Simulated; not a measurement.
According to the unnamed program at the r²SCAN level (PAW), In in the body-centred tetragonal structure (I4/mmm) relaxes to a = 3.888 Å, c = 3.515 Å.

Electronic character: metallic (no gap).

Measured, for comparison: V (Å³/atom) 25.70 [static lattice; 0 K; as given in K. Lejaeghere, V. Van Speybroeck, G. Van Oost et al., Critical reviews in solid state and materials sciences (2013), arXiv:1204.2733] against 26.57. The calculation is for a static lattice.

Its axis ratio c/a = 0.90 departs by over 6 % from that of the usual cell of this phase: another minimum, or an error of the functional. Symmetry was held in the r²SCAN relaxation; whether a distortion lowers the energy is not shown. The volume moved by -49 % from the start of the relaxation. Axis ratios of metals converge slowly with the k-mesh, so a and c are less sure than the volume. Spin–orbit coupling is left out wherever it is not named.

Potentials: the later of the program's two PAW sets.
